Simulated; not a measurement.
For 2H WS₂, LDA (plane waves, PAW) gives:

| Item | Result |
|---|---|
| lattice constant a | 3.127 Å |
| c axis length | 12.158 Å |

### Question
What does r²SCAN-D4 (PAW) give for the same quantities?

### Answer

- lattice constant a: 3.172 Å (increases by 1.4 %)
- lattice parameter c: 12.550 Å (grows by 3.2 %)

For comparison: lattice constant a 3.153 Å (measured, 300 K, not corrected to a static lattice; as tabulated in arXiv:1605.07067); lattice parameter c 12.323 Å (measured, 300 K, no zero-point or thermal correction; as tabulated in arXiv:1605.07067).

Changes are worked out from the printed values.

Unless a cell is named, each level is at its own relaxed cell (LDA 17.16, r²SCAN-D4 18.22 Å³/atom).

Levels without +SOC leave out spin–orbit coupling, which shifts energies and cells of such heavy elements.

The crystal itself was run without spin with LDA; a magnetic state was not tried in these runs.

Caveats: LDA has no dispersion term either, though it tends to give short spacings of layers, chains or molecules (LDA). The program's density-functional and Hartree–Fock values are scalar-relativistic unless marked +SOC, with PAW data made under PBE.
